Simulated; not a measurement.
# CH3Si2− (SMILES [Si-]#C[SiH3]): one structure at several levels

How do the functionals fare away from a minimum? The structure is a structure displaced at random from a GFN2-xTB minimum.

Program: an electronic-structure code, Gaussian basis. Level of theory: single points in def2-TZVPPD. These are calculated values, not measurements.

Cores are frozen in the correlated methods.

**1. The starting structure**

SMILES `[Si-]#C[SiH3]`, 6 atoms, charge -1, spin multiplicity 1.

Atoms are counted from 1 here; the program's logs count them from 0.

Bond lengths: Si1–C2 1.704 Å, C2–Si3 1.779 Å, Si3–H4 1.560 Å, Si3–H5 1.539 Å, Si3–H6 1.532 Å. Angles: Si1–C2–Si3 178.0°, C2–Si3–H4 116.5°, C2–Si3–H5 117.6°, C2–Si3–H6 117.4°, H4–Si3–H5 101.7°, H4–Si3–H6 101.8°, H5–Si3–H6 98.9°.

As a file:

```xyz
6

Si    0.82220   -2.59340    1.16160
C     0.32480   -1.11550    0.47540
Si   -0.15180    0.45720   -0.20650
H    -1.43130    0.47030   -1.09970
H     0.86510    1.18070   -1.10620
H    -0.44680    1.59320    0.77790
```

**2. CCSD(T)/def2-TZVPPD**

run/in.yaml

```yaml
crystal:
  periodic: [false, false, false]
  atoms:
    - {symbol: Si, position_ang: [0.822200, -2.593400, 1.161600]}
    - {symbol: C, position_ang: [0.324800, -1.115500, 0.475400]}
    - {symbol: Si, position_ang: [-0.151800, 0.457200, -0.206500]}
    - {symbol: H, position_ang: [-1.431300, 0.470300, -1.099700]}
    - {symbol: H, position_ang: [0.865100, 1.180700, -1.106200]}
    - {symbol: H, position_ang: [-0.446800, 1.593200, 0.777900]}
basis:
  gaussian: {orbitals: "def2-TZVPPD.json"}
total_charge: -1
correlation: {method: ccsd_t}
output: {forces: true}
```

The basis file named in the input lies beside it (Basis Set Exchange, JSON).

The command line of these runs was not kept.

Standard output, shortened:

```text
Functional definition: HF
  name "HF"
  cite "Fock, Z. Phys. 61, 126 (1930) doi:10.1007/BF01340294"
  parent pbe
[...]
1055 factors; integrals over basis functions are off by at most 5.3e-4 eV
[...]
mean field -16801.38609427 eV, -617.4395505758 hartree, gradient 2.3e-6 eV, S^2 0.000000; 0 other end points of the search recorded, 0 dependent functions left out; unrestricted orbitals would lower it
11 core orbitals not correlated: weight in the atoms' cores, before any rotation towards them, 1.000 or more for the frozen orbitals, at most 0.000 for the correlated occupied ones
reference -16801.38609427 eV, -617.4395505758 hartree; 8, 8 occupied and 165, 165 virtual orbitals, 1055 factors
second order -11.32283775 eV of doubles, -0.00000000 eV of singles
cycle   1  -11.39285650 eV  change   -7.0e-2 eV  update   1.3e-1
[...]
cycle  13  -11.99139655 eV  change    1.8e-7 eV  update   1.1e-6
perturbative correction -0.75703931 eV, -0.0278206817 hartree
[...]
Total energy: -16814.13453013 eV, -617.9080469526 hartree
Atom 0 at     0.822200    -2.593400     1.161600 Å, force    -0.389775     1.125602    -0.532196 eV/Å
Atom 1 at     0.324800    -1.115500     0.475400 Å, force     0.465141    -1.310260     0.622172 eV/Å
Atom 2 at    -0.151800     0.457200    -0.206500 Å, force    -0.485353     1.122792    -0.659504 eV/Å
Atom 3 at    -1.431300     0.470300    -1.099700 Å, force     0.646746    -0.093359     0.467634 eV/Å
Atom 4 at     0.865100     1.180700    -1.106200 Å, force    -0.256775    -0.409769     0.234169 eV/Å
Atom 5 at    -0.446800     1.593200     0.777900 Å, force     0.020015    -0.435005    -0.132276 eV/Å
Dipole moment:    -0.080290     0.284344    -0.116109 e Å
```

Run time: 72 s. Hardware: 4 threads, shared host; peak memory 3.3 GiB.

**3. PBE0-D4/def2-TZVPPD**

run/in.yaml, as its differences from that of step 2:

```diff
@@ -12,3 +12,3 @@
 total_charge: -1
-correlation: {method: ccsd_t}
-output: {forces: true}
+hamiltonian: {xc: pbe0, dispersion: d4}
+output: {forces: true, orbitals: {seedname: orbitals}}
```

Standard output, shortened:

```text
Functional definition: PBE0
  name "PBE0"
  cite "Adamo & Barone, J. Chem. Phys. 110, 6158 (1999) doi:10.1063/1.478522"
  cite "Perdew, Burke & Ernzerhof, Phys. Rev. Lett. 77, 3865 (1996) doi:10.1103/PhysRevLett.77.3865"
[... 1 set-up line as earlier in the session ...]
[...]
995 factors; their error is unknown
[...]
mean field -16832.58957992 eV, -618.5862575229 hartree, gradient 2.2e-5 eV, S^2 0.000000; 0 other end points of the search recorded, 0 dependent functions left out
[...]
reference -16832.58961581 eV, -618.5862588421 hartree; 19, 19 occupied and 165, 165 virtual orbitals, 995 factors
Total energy: -16832.73238419 eV, -618.5915054830 hartree
Atom 0 at     0.822200    -2.593400     1.161600 Å, force    -0.625349     1.822092    -0.856650 eV/Å
Atom 1 at     0.324800    -1.115500     0.475400 Å, force     0.609749    -1.701557     0.815811 eV/Å
Atom 2 at    -0.151800     0.457200    -0.206500 Å, force    -0.351981     0.658568    -0.463818 eV/Å
Atom 3 at    -1.431300     0.470300    -1.099700 Å, force     0.566050    -0.078996     0.408358 eV/Å
Atom 4 at     0.865100     1.180700    -1.106200 Å, force    -0.200161    -0.349189     0.177502 eV/Å
Atom 5 at    -0.446800     1.593200     0.777900 Å, force     0.001693    -0.350918    -0.081204 eV/Å
Dipole moment:    -0.057968     0.218212    -0.085409 e Å
```

Wall time 2.1 s (4 threads, shared host); peak memory 0.38 GiB.

**4. wB97M-V/def2-TZVPPD**

run/in.yaml, as its differences from that of step 3:

```diff
@@ -12,3 +12,3 @@
 total_charge: -1
-hamiltonian: {xc: pbe0, dispersion: d4}
-output: {forces: true, orbitals: {seedname: orbitals}}
+hamiltonian: {xc: {name: wB97M-V}}
+output: {forces: true}
```

Standard output, shortened:

```text
Functional definition: wB97M-V
  name "wB97M-V"
  cite "Mardirossian & Head-Gordon, J. Chem. Phys. 144, 214110 (2016) doi:10.1063/1.4952647"
  cite "Becke, J. Chem. Phys. 107, 8554 (1997) doi:10.1063/1.475007"
  cite "Vydrov & Van Voorhis, J. Chem. Phys. 133, 244103 (2010) doi:10.1063/1.3521275"
  # Of w^i u^j: cxij and so on, Table III.
[...]
  gx(w, u) = 1 - cx + cx01*u + cx10*w
  gss(w, u) = css00 + css04*u^4 + css10*w + css20*w^2 + css43*w^4*u^3
  gos(w, u) = cos00 + cos10*w + (cos20 + cos21*u)*w^2 + (cos60 + cos61*u)*w^6
[...]
      + integral(e_c_pw_mod_opposite_spin*gos(b97_w_opposite, b97_u_opposite)) + vv10(b, c)
971 factors; their error is unknown
265 factors; integrals over basis functions are off by at most 6.6e-5 eV
[...]
mean field -16838.99314154 eV, -618.8215840720 hartree, gradient 5.9e-5 eV, S^2 0.000000; 0 other end points of the search recorded, 0 dependent functions left out
[...]
reference -16838.99319896 eV, -618.8215861822 hartree; 19, 19 occupied and 165, 165 virtual orbitals, 971 factors
Total energy: -16838.99319896 eV, -618.8215861822 hartree
Atom 0 at     0.822200    -2.593400     1.161600 Å, force    -0.740034     2.165256    -1.015302 eV/Å
Atom 1 at     0.324800    -1.115500     0.475400 Å, force     0.726486    -2.058103     0.978344 eV/Å
Atom 2 at    -0.151800     0.457200    -0.206500 Å, force    -0.398043     0.843926    -0.534996 eV/Å
Atom 3 at    -1.431300     0.470300    -1.099700 Å, force     0.682250    -0.077701     0.488765 eV/Å
Atom 4 at     0.865100     1.180700    -1.106200 Å, force    -0.297843    -0.416040     0.259802 eV/Å
Atom 5 at    -0.446800     1.593200     0.777900 Å, force     0.027183    -0.457340    -0.176614 eV/Å
Dipole moment:    -0.034718     0.149406    -0.053216 e Å
```

It took 6 s on 4 threads, shared host; peak memory 0.5 GiB.

**5. r2SCAN-D4/def2-TZVPPD**

run/in.yaml, as its differences from that of step 4:

```diff
@@ -12,3 +12,3 @@
 total_charge: -1
-hamiltonian: {xc: {name: wB97M-V}}
+hamiltonian: {xc: r2scan, dispersion: d4}
 output: {forces: true}
```

The log in run was not kept; the run's report gives a total energy of -16838.634082 eV.

Run time: 2.8 s. Hardware: 4 threads, shared host; peak memory 0.23 GiB.

**6. PBE-D4/def2-TZVPPD**

run/in.yaml, as its differences from that of step 5:

```diff
@@ -12,3 +12,3 @@
 total_charge: -1
-hamiltonian: {xc: r2scan, dispersion: d4}
+hamiltonian: {xc: pbe, dispersion: d4}
 output: {forces: true}
```

The log in run was not kept; the run's report gives a total energy of -16831.376261 eV.

Run time: 1.4 s. Hardware: 4 threads, shared host; peak memory 0.2 GiB.

**7. BHLYP-D4/def2-TZVPPD**

run/in.yaml, as its differences from that of step 6:

```diff
@@ -12,3 +12,3 @@
 total_charge: -1
-hamiltonian: {xc: pbe, dispersion: d4}
+hamiltonian: {xc: {name: BHLYP}, dispersion: d4}
 output: {forces: true}
```

The log in run was not kept; the run's report gives a total energy of -16840.019682 eV.

It took 2.2 s on 4 threads, shared host; peak memory 0.4 GiB.

**8. SPW92/def2-TZVPPD**

run/in.yaml, as its differences from that of step 7:

```diff
@@ -12,3 +12,3 @@
 total_charge: -1
-hamiltonian: {xc: {name: BHLYP}, dispersion: d4}
+hamiltonian: {xc: lda}
 output: {forces: true}
```

The log in run was not kept; the run's report gives a total energy of -16767.496242 eV.

Wall time 1 s (4 threads, shared host); peak memory 0.2 GiB.

**9. Side by side**

| method | RMS force component (eV/Å) | RMS error against CCSD(T) (eV/Å) | angle to CCSD(T) forces (°) |
| --- | --- | --- | --- |
| CCSD(T) | 0.628 | reference | reference |
| PBE0-D4 | 0.744 | 0.254 | 19.0 |
| wB97M-V | 0.895 | 0.357 | 18.2 |
| r2SCAN-D4 | 0.665 | 0.179 | 15.6 |
| PBE-D4 | 0.532 | 0.179 | 15.1 |
| BHLYP-D4 | 0.952 | 0.423 | 20.2 |
| SPW92 | 0.590 | 0.268 | 25.1 |

Cost and force error (times from a shared host):

```csv
method,time,RMS force error (eV/Å)
CCSD(T),72 s,0
PBE0-D4,2.1 s,0.254
wB97M-V,6 s,0.357
r2SCAN-D4,2.8 s,0.179
PBE-D4,1.4 s,0.179
BHLYP-D4,2.2 s,0.423
SPW92,1 s,0.268
```

**10. Summary of results**

| quantity | value |
| --- | --- |
| RMS force component | 0.532 to 0.952 eV/Å over the methods |
| RMS force error | PBE0-D4 0.254, wB97M-V 0.357, r2SCAN-D4 0.179, PBE-D4 0.179, BHLYP-D4 0.423, SPW92 0.268 eV/Å |
| HOMO and LUMO, PBE0-D4 | -1.17 and 3.50 eV |
| T1 diagnostic | 0.018 |

Frozen-core CCSD(T) forces in triple zeta carry basis errors of their own, and this is one geometry, so small gaps rank nothing. The restricted Hartree–Fock reference is unstable towards an unrestricted one at one or more of these structures.
